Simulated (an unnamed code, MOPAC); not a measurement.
# Zinc-blende CdS (metastable phase), band gap

Reference value: 2.48 eV (measured, 4 K, zero-point motion not removed, our sources range from 2.48 to 2.55; as tabulated in arXiv:1206.3780).

```json
[
 {"level (code)": "PM7 semi-empirical Hartree-Fock (MOPAC)", "value (eV)": "6.62", "cell (Å³/atom)": "25.88"},
 {"level (code)": "LDA+SOC (unnamed code)", "value (eV)": "[?]", "cell (Å³/atom)": "24.62"},
 {"level (code)": "BLYP (unnamed code)", "value (eV)": "1.11", "cell (Å³/atom)": "24.62"},
 {"level (code)": "RPBE (unnamed code)", "value (eV)": "[?]", "cell (Å³/atom)": "24.62"},
 {"level (code)": "PBE-D3(BJ) (unnamed code)", "value (eV)": "1.12", "cell (Å³/atom)": "25.06"},
 {"level (code)": "PBE-D4 (unnamed code)", "value (eV)": "1.12", "cell (Å³/atom)": "25.06"},
 {"level (code)": "PBEsol-D3(BJ) (unnamed code)", "value (eV)": "1.07", "cell (Å³/atom)": "24.00"},
 {"level (code)": "r²SCAN+SOC (unnamed code)", "value (eV)": "1.60 (direct)", "cell (Å³/atom)": "24.62"},
 {"level (code)": "r²SCAN-D4 (unnamed code)", "value (eV)": "1.57", "cell (Å³/atom)": "25.10"},
 {"level (code)": "PBE0+SOC (unnamed code)", "value (eV)": "[?]", "cell (Å³/atom)": "24.62"},
 {"level (code)": "r²SCANh (unnamed code)", "value (eV)": "[?]", "cell (Å³/atom)": "24.62"},
 {"level (code)": "Hartree–Fock (unnamed code)", "value (eV)": "8.51", "cell (Å³/atom)": "24.62"}
]
```

Task: Complete the blanks.

Result: 
- LDA+SOC (unnamed code), value (eV): 0.87 (direct)
- RPBE (unnamed code), value (eV): 1.35
- PBE0+SOC (unnamed code), value (eV): 2.79 (direct)
- r²SCANh (unnamed code), value (eV): 2.19

Differences against the reference: PM7 semi-empirical Hartree-Fock (MOPAC) +4.14 eV, LDA+SOC -1.61 eV, BLYP -1.37 eV, RPBE -1.13 eV, PBE-D3(BJ) -1.36 eV, PBE-D4 -1.36 eV, PBEsol-D3(BJ) -1.41 eV, r²SCAN+SOC -0.88 eV, r²SCAN-D4 -0.91 eV, PBE0+SOC +0.31 eV, r²SCANh -0.29 eV, Hartree–Fock +6.03 eV.

Leaving aside PM7 semi-empirical Hartree-Fock (MOPAC) (doubt noted below): Once the reference is moved by up to 0.17 eV (a margin picked here for doubts on the reference and the settings, and for temperature and zero-point motion) and values within 0.03 eV count as equal, the nearest can be r²SCANh (-0.29 eV) or PBE0+SOC (+0.31 eV). Among them Hartree–Fock (+6.03 eV) misses by most. Within 0.5 eV: PBE0+SOC, r²SCANh.

Semilocal Kohn–Sham gaps run low as a rule, and all computed gaps are for a static lattice, while measured ones hold electron–phonon shifts unless said otherwise. Spin–orbit coupling is included only where a level's name says +SOC; with heavier elements it mostly lowers gaps and can invert bands.  PM7 semi-empirical Hartree-Fock (MOPAC): the gap is read on the k mesh or supercell of the run alone and can be too large. PM7 semi-empirical Hartree-Fock (MOPAC): the method was fitted mainly to molecules. PM7 semi-empirical Hartree-Fock (MOPAC): gaps of these semi-empirical methods are Hartree–Fock-like level differences, and their formation enthalpies are fitted 298 K values. Values are at the measured cell; PM7 semi-empirical Hartree-Fock (MOPAC) at the level's own relaxed cell; PBE-D3(BJ) at the level's own equilibrium cell; PBE-D4 at the level's own equilibrium cell; PBEsol-D3(BJ) at the level's own relaxed cell; r²SCAN-D4 at the level's own equilibrium cell. Cutoffs and k meshes differ between the levels. The unnamed code's density-functional and Hartree–Fock values are scalar-relativistic unless marked +SOC, with PAW data made under PBE.

Differences are worked out from the printed values.
